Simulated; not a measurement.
# Born effective charge (magnitude) of rock-salt MgO: levels of theory against measurement

Reference value: 1.96 e (measured, temperature not stated, not corrected to a static lattice, magnitude, our sources range from 1.96 to 2.02; as tabulated in Posternak et al. (1997), arXiv:cond-mat/9702086).

| level (code) | value (e) | cell (Å³/atom) | difference (%) |
|---|---|---|---|
| LDA | 1.97 | 9.00 | +0.5 |
| BLYP | 2.01 | 9.76 | +2.6 |
| PBE | 2.00 | 9.62 | +2.0 |
| PBEsol | 1.98 | 9.36 | +1.0 |
| revPBE | 2.01 | 9.86 | +2.6 |
| RPBE | 2.01 | 9.93 | +2.6 |
| PBE-D3(BJ) | 1.98 | 9.31 | +1.0 |
| r²SCAN | 1.98 | 9.29 | +1.0 |

Any of these levels can be the nearest once the reference is moved by up to 3.1 % (a margin picked here for doubts on the reference and the settings, and for temperature and zero-point motion) and values within 1.0 % count as equal. Within 10 %: LDA, BLYP, PBE, PBEsol, revPBE, RPBE, PBE-D3(BJ), r²SCAN.

The reference isn't brought to a static lattice, while the calculations are for one, so the differences are not the levels' errors alone.  Each level is taken at its own relaxed cell. Cutoffs and k meshes differ between the levels. The program's density-functional and Hartree–Fock values are scalar-relativistic unless marked +SOC, with PAW data made under PBE.

Differences are worked out from the printed values.

The program is a code for electronic structure.
